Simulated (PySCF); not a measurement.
# KT2/cc-pVTZ-DK (sfX2C, density fitting, max memory mb 1860) run of CF2O (carbonyl fluoride)

Aim: a single-point energy of CF2O (carbonyl fluoride). 

Program for the calculation: PySCF 2.14.0.

### 1 The molecule

CF2O has 4 atoms, charge 0, and is taken as a singlet. SMILES: `O=C(F)F`. The shape is that of a GFN2-xTB optimisation.

Bond lengths: O1–C2 1.159 Å, C2–F3 1.317 Å, C2–F4 1.317 Å. Angles: O1–C2–F3 126.8°, O1–C2–F4 126.7°, F3–C2–F4 106.5°.

### 2 The energy at KT2/cc-pVTZ-DK (sfX2C, density fitting, max memory mb 1860)

Contents of mol.sdf:

```

     RDKit          3D

  4  3  0  0  0  0  0  0  0  0999 V2000
   -1.2438   -0.1573    0.1539 O   0  0  0  0  0  0  0  0  0  0  0  0
   -0.1025   -0.0132    0.0129 C   0  0  0  0  0  0  0  0  0  0  0  0
    0.8510   -0.8234    0.4225 F   0  0  0  0  0  0  0  0  0  0  0  0
    0.4953    0.9939   -0.5893 F   0  0  0  0  0  0  0  0  0  0  0  0
  2  1  2  0
  3  2  1  0
  4  2  1  0
M  END
$$$$
```

Contents of job.py:

```python
from pyscf import gto, dft
from rdkit import Chem

rd = Chem.MolFromMolFile('mol.sdf', removeHs=False, sanitize=False)
xyz = rd.GetConformer().GetPositions()
geom = [(a.GetSymbol(), tuple(x)) for a, x in zip(rd.GetAtoms(), xyz)]
for s, x in geom:
    print('%-2s %12.6f %12.6f %12.6f' % (s, *x))

molecule = gto.M(
    atom=geom,
    verbose=4,
    max_memory=1860,
    basis='cc-pvtz-dk',
    spin=0,
)

calc0 = dft.RKS(molecule, xc='kt2')
calc0 = calc0.sfx2c1e()
calc0 = calc0.density_fit()
calc0.kernel()

e_final = calc0.e_tot
print('Final energy', e_final)
calc0.analyze()
```

On the command line:

```console
OMP_NUM_THREADS=1 python job.py
```

The log of the run:

```text
O     -1.243800    -0.157300     0.153900
C     -0.102500    -0.013200     0.012900
F      0.851000    -0.823400     0.422500
F      0.495300     0.993900    -0.589300

PySCF version 2.14.0

[INPUT] num. atoms = 4
[INPUT] num. electrons = 32
[INPUT] charge = 0
[INPUT] spin (= nelec alpha-beta = 2S) = 0
[INPUT] symmetry False subgroup None
[INPUT] Mole.unit = angstrom
[INPUT] Symbol           X                Y                Z      unit          X                Y                Z       unit  Magmom
[INPUT]  1 O     -1.243800000000  -0.157300000000   0.153900000000 AA   -2.350441353734  -0.297253919394   0.290828850571 Bohr   0.0
[INPUT]  2 C     -0.102500000000  -0.013200000000   0.012900000000 AA   -0.193696927768  -0.024944384844   0.024377467007 Bohr   0.0
[INPUT]  3 F      0.851000000000  -0.823400000000   0.422500000000 AA    1.608156932005  -1.556000490967   0.798409287629 Bohr   0.0
[INPUT]  4 F      0.495300000000   0.993900000000  -0.589300000000 AA    0.935981349497   1.878198795205  -1.113615605206 Bohr   0.0

nuclear repulsion = 120.046223339766
number of shells = 36
number of NR pGTOs = 168
number of NR cGTOs = 120
basis = cc-pvtz-dk
ecp = {}

******** <class 'pyscf.df.df_jk.DFsfX2C1eRKS'> ********
method = DFsfX2C1eRKS
initial guess = minao
damping factor = 0
level_shift factor = 0
DIIS = <class 'pyscf.scf.diis.CDIIS'>
diis_start_cycle = 1
diis_space = 8
diis_damp = 0
SCF conv_tol = 1e-09
SCF conv_tol_grad = None
SCF max_cycles = 50
direct_scf = False
XC library pyscf.dft.libxc version 7.0.0
    S. Lehtola, C. Steigemann, M. J.T. Oliveira, and M. A.L. Marques.,  SoftwareX 7, 1–5 (2018)
XC functionals = kt2
radial grids:
    Treutler-Ahlrichs [JCP 102, 346 (1995); DOI:10.1063/1.469408] (M4) radial grids

becke partition: Becke, JCP 88, 2547 (1988); DOI:10.1063/1.454033
pruning grids: <function nwchem_prune>
grids dens level: 3
symmetrized grids: False
atomic radii adjust function: <function treutler_atomic_radii_adjust>
small_rho_cutoff = 0

******** <class 'pyscf.x2c.sfx2c1e.SpinFreeX2CHelper'> ********
approx = 1e
xuncontract = 1
Set gradient conv threshold to 3.16228e-05
Initial guess from minao.
tot grids = 56728
ETB for F: l = 0, exps = 0.6082 * 2^n , n = 0..13
ETB for F: l = 1, exps = 0.5701070776617319 * 2^n , n = 0..10
ETB for F: l = 2, exps = 0.5344 * 2^n , n = 0..8
ETB for F: l = 3, exps = 0.9559414207994128 * 2^n , n = 0..4
ETB for F: l = 4, exps = 1.71 * 2^n , n = 0..2
ETB for C: l = 0, exps = 0.257 * 2^n , n = 0..13
ETB for C: l = 1, exps = 0.24928417518968188 * 2^n , n = 0..10
ETB for C: l = 2, exps = 0.2418 * 2^n , n = 0..8
ETB for C: l = 3, exps = 0.39215405136247156 * 2^n , n = 0..4
ETB for C: l = 4, exps = 0.636 * 2^n , n = 0..2
ETB for O: l = 0, exps = 0.4768 * 2^n , n = 0..13
ETB for O: l = 1, exps = 0.4517415190128089 * 2^n , n = 0..10
ETB for O: l = 2, exps = 0.428 * 2^n , n = 0..8
ETB for O: l = 3, exps = 0.7430477777370713 * 2^n , n = 0..4
ETB for O: l = 4, exps = 1.29 * 2^n , n = 0..2

WARN: Even tempered Gaussians are generated as DF auxbasis for  F C O

init E= -318.337702655831
  HOMO = -0.418771019778442  LUMO = -0.0515620815172007  gap/eV = 9.99226
cycle= 1 E= -317.469128086157  delta_E= 0.869  |g|= 1.19  |ddm|= 1.81
  HOMO = -0.174796384322978  LUMO = -0.00179184107883567  gap/eV = 4.70769
cycle= 2 E= -316.489121945711  delta_E= 0.98  |g|= 2.57  |ddm|= 1.51
  HOMO = -0.318563123855004  LUMO = -0.0331844543596667  gap/eV = 7.76555
cycle= 3 E= -317.65097749288  delta_E= -1.16  |g|= 0.523  |ddm|= 1.25
  HOMO = -0.308017178253403  LUMO = -0.0393680803929932  gap/eV = 7.31031
cycle= 4 E= -317.69432305723  delta_E= -0.0433  |g|= 0.162  |ddm|= 0.296
  HOMO = -0.321857198029814  LUMO = -0.054632420239308  gap/eV = 7.27156
cycle= 5 E= -317.698198012779  delta_E= -0.00387  |g|= 0.0329  |ddm|= 0.0723
  HOMO = -0.316020064077101  LUMO = -0.0481718853961972  gap/eV = 7.28852
cycle= 6 E= -317.69840034936  delta_E= -0.000202  |g|= 0.00738  |ddm|= 0.0211
  HOMO = -0.316932325452049  LUMO = -0.0486220762226743  gap/eV = 7.30109
cycle= 7 E= -317.698411481192  delta_E= -1.11e-05  |g|= 0.000398  |ddm|= 0.00415
  HOMO = -0.316939962384076  LUMO = -0.0486365842476637  gap/eV = 7.30091
cycle= 8 E= -317.698411497275  delta_E= -1.61e-08  |g|= 0.000205  |ddm|= 0.000198
  HOMO = -0.316936711121171  LUMO = -0.0486350799661253  gap/eV = 7.30086
cycle= 9 E= -317.698411501182  delta_E= -3.91e-09  |g|= 0.000127  |ddm|= 0.000124
  HOMO = -0.316935049652431  LUMO = -0.0486340982114957  gap/eV = 7.30084
cycle= 10 E= -317.69841150357  delta_E= -2.39e-09  |g|= 6.29e-06  |ddm|= 5.18e-05
  HOMO = -0.316934419114082  LUMO = -0.0486336748577383  gap/eV = 7.30084
cycle= 11 E= -317.698411503576  delta_E= -6.48e-12  |g|= 1e-06  |ddm|= 3.25e-06
  HOMO = -0.316934677708629  LUMO = -0.0486338448072026  gap/eV = 7.30084
Extra cycle  E= -317.698411503576  delta_E= 6.82e-13  |g|= 2.49e-06  |ddm|= 1.65e-06
converged SCF energy = -317.698411503576
Final energy -317.6984115035757
**** SCF Summaries ****
Total Energy =                        -317.698411503575699
Nuclear Repulsion Energy =             120.046223339765731
One-electron Energy =                 -671.940724811032283
Two-electron Energy =                  234.196089967690853
Two-electron Coulomb Energy =          273.760535461198913
DFT Exchange-Correlation Energy =      -39.564445493508060
HOMO-LUMO gap [eV] =                     7.300837533568220
**** MO energy ****
MO #1   energy= -24.7933774841629  occ= 2
MO #2   energy= -24.7931586478068  occ= 2
MO #3   energy= -19.219074805183   occ= 2
MO #4   energy= -10.4430767535335  occ= 2
MO #5   energy= -1.26646315418277  occ= 2
MO #6   energy= -1.19791282023432  occ= 2
MO #7   energy= -1.05971613842825  occ= 2
MO #8   energy= -0.641708574174627 occ= 2
MO #9   energy= -0.568348753136387 occ= 2
MO #10  energy= -0.521675524304221 occ= 2
MO #11  energy= -0.494682860471146 occ= 2
MO #12  energy= -0.426598916424616 occ= 2
MO #13  energy= -0.42549472439903  occ= 2
MO #14  energy= -0.40440700484867  occ= 2
MO #15  energy= -0.362918831660522 occ= 2
MO #16  energy= -0.316934677708629 occ= 2
MO #17  energy= -0.0486338448072026 occ= 0
MO #18  energy= 0.0189745339370599 occ= 0
MO #19  energy= 0.176108842719444  occ= 0
MO #20  energy= 0.192302326571673  occ= 0
MO #21  energy= 0.233025779542395  occ= 0
MO #22  energy= 0.236190100523616  occ= 0
MO #23  energy= 0.257366286761846  occ= 0
MO #24  energy= 0.463879666424164  occ= 0
MO #25  energy= 0.520756136414771  occ= 0
MO #26  energy= 0.560708425435626  occ= 0
MO #27  energy= 0.576168479861242  occ= 0
MO #28  energy= 0.581991857125354  occ= 0
MO #29  energy= 0.621540395123807  occ= 0
MO #30  energy= 0.650458461719294  occ= 0
MO #31  energy= 0.698312984132048  occ= 0
MO #32  energy= 0.728486099754141  occ= 0
MO #33  energy= 0.748223867797412  occ= 0
MO #34  energy= 0.791970231613158  occ= 0
MO #35  energy= 0.836710119639282  occ= 0
MO #36  energy= 0.837481924945481  occ= 0
MO #37  energy= 1.07172331349592   occ= 0
MO #38  energy= 1.13177077571269   occ= 0
MO #39  energy= 1.30058769270243   occ= 0
MO #40  energy= 1.45911450439578   occ= 0
MO #41  energy= 1.48400882045959   occ= 0
MO #42  energy= 1.52220483956891   occ= 0
MO #43  energy= 1.53304357455628   occ= 0
MO #44  energy= 1.64748060420611   occ= 0
MO #45  energy= 1.72807146587108   occ= 0
MO #46  energy= 1.77843357882066   occ= 0
MO #47  energy= 1.81959206054218   occ= 0
MO #48  energy= 1.9350824969176    occ= 0
MO #49  energy= 1.95395342788209   occ= 0
MO #50  energy= 2.01806543207976   occ= 0
MO #51  energy= 2.07210596634475   occ= 0
MO #52  energy= 2.15711469369127   occ= 0
MO #53  energy= 2.21581938297778   occ= 0
MO #54  energy= 2.25243035096164   occ= 0
MO #55  energy= 2.30734585528823   occ= 0
MO #56  energy= 2.41911993562835   occ= 0
MO #57  energy= 2.42422016665944   occ= 0
MO #58  energy= 2.48446213595958   occ= 0
MO #59  energy= 2.75650054234786   occ= 0
MO #60  energy= 2.78292595976018   occ= 0
MO #61  energy= 2.7963257493199    occ= 0
MO #62  energy= 3.03580017874155   occ= 0
MO #63  energy= 3.06970567576512   occ= 0
MO #64  energy= 3.07529715190555   occ= 0
MO #65  energy= 3.11720059795374   occ= 0
MO #66  energy= 3.20455367679602   occ= 0
MO #67  energy= 3.22938702552561   occ= 0
MO #68  energy= 3.26163951899356   occ= 0
MO #69  energy= 3.29814287074667   occ= 0
MO #70  energy= 3.51365173617431   occ= 0
MO #71  energy= 3.55175679205929   occ= 0
MO #72  energy= 3.94750350700466   occ= 0
MO #73  energy= 4.06722291477374   occ= 0
MO #74  energy= 4.36412381277288   occ= 0
MO #75  energy= 4.52645169568438   occ= 0
MO #76  energy= 4.56122322421663   occ= 0
MO #77  energy= 4.66063748428137   occ= 0
MO #78  energy= 4.69498701290028   occ= 0
MO #79  energy= 5.00601822482805   occ= 0
MO #80  energy= 5.02591548248084   occ= 0
MO #81  energy= 5.29463270317295   occ= 0
MO #82  energy= 5.43698910088363   occ= 0
MO #83  energy= 5.54406260011164   occ= 0
MO #84  energy= 5.79087817943842   occ= 0
MO #85  energy= 5.97279456712513   occ= 0
MO #86  energy= 5.974802008805     occ= 0
MO #87  energy= 6.11949502556399   occ= 0
MO #88  energy= 6.15995361356921   occ= 0
MO #89  energy= 6.1706693152726    occ= 0
MO #90  energy= 6.5487986558284    occ= 0
MO #91  energy= 6.57423607178073   occ= 0
MO #92  energy= 6.65131536995135   occ= 0
MO #93  energy= 6.65795840872005   occ= 0
MO #94  energy= 6.66099728139369   occ= 0
MO #95  energy= 6.6721476362933    occ= 0
MO #96  energy= 6.67550103708033   occ= 0
MO #97  energy= 6.72519634026695   occ= 0
MO #98  energy= 6.83707968003942   occ= 0
MO #99  energy= 6.84101919613726   occ= 0
MO #100 energy= 6.87897426333715   occ= 0
MO #101 energy= 6.98443139463294   occ= 0
MO #102 energy= 7.0271185702876    occ= 0
MO #103 energy= 7.14998648744082   occ= 0
MO #104 energy= 7.20121258053269   occ= 0
MO #105 energy= 7.26163683893581   occ= 0
MO #106 energy= 7.97104387330902   occ= 0
MO #107 energy= 8.04029609103656   occ= 0
MO #108 energy= 8.07326650259194   occ= 0
MO #109 energy= 8.1089739352679    occ= 0
MO #110 energy= 8.1117501154712    occ= 0
MO #111 energy= 8.11674204440805   occ= 0
MO #112 energy= 8.54211233986388   occ= 0
MO #113 energy= 8.55290153410987   occ= 0
MO #114 energy= 8.69437105577595   occ= 0
MO #115 energy= 8.77868825209782   occ= 0
MO #116 energy= 8.8417160366754    occ= 0
MO #117 energy= 9.39924812381131   occ= 0
MO #118 energy= 10.963663300548    occ= 0
MO #119 energy= 10.990535318666    occ= 0
MO #120 energy= 12.7934227866104   occ= 0
 ** Mulliken pop on meta-lowdin orthogonal AOs  **
 ** Mulliken pop  **
pop of  0 O 1s            1.99991
pop of  0 O 2s            1.67641
pop of  0 O 3s            0.00886
pop of  0 O 4s            0.00049
pop of  0 O 2px           1.49706
pop of  0 O 2py           1.65573
pop of  0 O 2pz           1.48095
pop of  0 O 3px           0.00287
pop of  0 O 3py           0.00349
pop of  0 O 3pz           0.00277
pop of  0 O 4px           0.00027
pop of  0 O 4py           0.00014
pop of  0 O 4pz           0.00015
pop of  0 O 3dxy          0.00442
pop of  0 O 3dyz          0.00018
pop of  0 O 3dz^2         0.00325
pop of  0 O 3dxz          0.00447
pop of  0 O 3dx2-y2       0.00971
pop of  0 O 4dxy          0.00022
pop of  0 O 4dyz          0.00002
pop of  0 O 4dz^2         0.00022
pop of  0 O 4dxz          0.00019
pop of  0 O 4dx2-y2       0.00064
pop of  0 O 4f-3          0.00033
pop of  0 O 4f-2          0.00003
pop of  0 O 4f-1          0.00002
pop of  0 O 4f+0          0.00012
pop of  0 O 4f+1          0.00040
pop of  0 O 4f+2          0.00024
pop of  0 O 4f+3          0.00072
pop of  1 C 1s            1.99974
pop of  1 C 2s            0.76168
pop of  1 C 3s            0.02165
pop of  1 C 4s            0.00072
pop of  1 C 2px           0.77355
pop of  1 C 2py           0.75180
pop of  1 C 2pz           0.80476
pop of  1 C 3px           0.02883
pop of  1 C 3py           0.01688
pop of  1 C 3pz           0.00918
pop of  1 C 4px           0.00105
pop of  1 C 4py           0.00025
pop of  1 C 4pz           0.00016
pop of  1 C 3dxy          0.00576
pop of  1 C 3dyz          0.00257
pop of  1 C 3dz^2         0.00311
pop of  1 C 3dxz          0.00584
pop of  1 C 3dx2-y2       0.00445
pop of  1 C 4dxy          0.00110
pop of  1 C 4dyz          0.00016
pop of  1 C 4dz^2         0.00007
pop of  1 C 4dxz          0.00052
pop of  1 C 4dx2-y2       0.00043
pop of  1 C 4f-3          0.00097
pop of  1 C 4f-2          0.00064
pop of  1 C 4f-1          0.00046
pop of  1 C 4f+0          0.00074
pop of  1 C 4f+1          0.00102
pop of  1 C 4f+2          0.00060
pop of  1 C 4f+3          0.00140
pop of  2 F 1s            1.99994
pop of  2 F 2s            1.84223
pop of  2 F 3s            0.00416
pop of  2 F 4s            0.00037
pop of  2 F 2px           1.73724
pop of  2 F 2py           1.77263
pop of  2 F 2pz           1.84803
pop of  2 F 3px           0.00254
pop of  2 F 3py           0.00219
pop of  2 F 3pz           0.00172
pop of  2 F 4px           0.00023
pop of  2 F 4py           0.00018
pop of  2 F 4pz           0.00011
pop of  2 F 3dxy          0.00369
pop of  2 F 3dyz          0.00120
pop of  2 F 3dz^2         0.00120
pop of  2 F 3dxz          0.00165
pop of  2 F 3dx2-y2       0.00163
pop of  2 F 4dxy          0.00047
pop of  2 F 4dyz          0.00015
pop of  2 F 4dz^2         0.00015
pop of  2 F 4dxz          0.00019
pop of  2 F 4dx2-y2       0.00021
pop of  2 F 4f-3          0.00015
pop of  2 F 4f-2          0.00012
pop of  2 F 4f-1          0.00004
pop of  2 F 4f+0          0.00006
pop of  2 F 4f+1          0.00005
pop of  2 F 4f+2          0.00003
pop of  2 F 4f+3          0.00010
pop of  3 F 1s            1.99994
pop of  3 F 2s            1.84241
pop of  3 F 3s            0.00416
pop of  3 F 4s            0.00037
pop of  3 F 2px           1.86474
pop of  3 F 2py           1.69019
pop of  3 F 2pz           1.80316
pop of  3 F 3px           0.00298
pop of  3 F 3py           0.00190
pop of  3 F 3pz           0.00156
pop of  3 F 4px           0.00013
pop of  3 F 4py           0.00024
pop of  3 F 4pz           0.00014
pop of  3 F 3dxy          0.00268
pop of  3 F 3dyz          0.00258
pop of  3 F 3dz^2         0.00111
pop of  3 F 3dxz          0.00118
pop of  3 F 3dx2-y2       0.00180
pop of  3 F 4dxy          0.00034
pop of  3 F 4dyz          0.00032
pop of  3 F 4dz^2         0.00013
pop of  3 F 4dxz          0.00015
pop of  3 F 4dx2-y2       0.00023
pop of  3 F 4f-3          0.00005
pop of  3 F 4f-2          0.00014
pop of  3 F 4f-1          0.00005
pop of  3 F 4f+0          0.00006
pop of  3 F 4f+1          0.00002
pop of  3 F 4f+2          0.00006
pop of  3 F 4f+3          0.00013
 ** Mulliken atomic charges  **
charge of    0O =     -0.35429
charge of    1C =      0.79991
charge of    2F =     -0.22264
charge of    3F =     -0.22298
Dipole moment(X, Y, Z, Debye):  0.97602,  0.12110, -0.11920
```

Run time: 9.3 s. Hardware: 1 thread of Arm Neoverse V1, shared host; peak memory 0.4 GiB.

### 3 Summary of results

At KT2/cc-pVTZ-DK (sfX2C, density fitting, max memory mb 1860):

```
     quantity          value
 total energy  -317.69841 Eh
dipole moment         0.99 D
  HOMO energy       -8.62 eV
  LUMO energy       -1.32 eV
HOMO–LUMO gap        7.30 eV
```
